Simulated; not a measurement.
According to LDA (plane waves, PAW), TiPbO3 in the cubic perovskite structure (Pm-3m) relaxes to a = 3.884 Å. Pb has 12 nearest neighbours from 2.75 Å (cuboctahedral); Ti has 6 nearest neighbours from 1.94 Å (octahedral). Its formation energy from the elements is -2.43 eV/atom, with no fitted shifts.

The Kohn–Sham gap is 1.51 eV (smallest direct gap 1.51 eV). The valence maximum lies at X and the conduction minimum at Γ. The hole mass is 0.21, 0.73, 0.73 mₑ (principal values).

An equation-of-state fit gives a bulk modulus of 206 GPa. The relaxed-ion elastic constants in GPa are C11 = 347, C12 = 135, C44 = 105. The elastic constants imply a Debye temperature near 512 K. Perturbation theory gives ε∞ = 8.58. Born charges are Pb +3.92, Ti +7.21, O -3.71 e. The phonon dispersion is unstable, down to 147i cm⁻¹. Without the LO–TO term the highest mode at Γ lies at 15.13 THz.

Measured, for comparison: a (Å) 3.930 [0 K or low temperature; 0 K; as given in D. I. Bilc, R. Orlando, R. Shaltaf et al., Physical Review B (2008), arXiv:0805.0753] against 3.884. The calculation is for a static lattice.

This is a known high-temperature phase of the composition, computed here at zero pressure and temperature. The cell was relaxed with LDA under the symmetry of its start. The run is not spin-polarised. The references are the lowest solids computed at this level, not always the standard phases (solids in place of the gases). Scalar-relativistic: spin–orbit coupling is off unless named, which matters more the heavier the elements.

Potentials: the later of the program's two PAW sets.
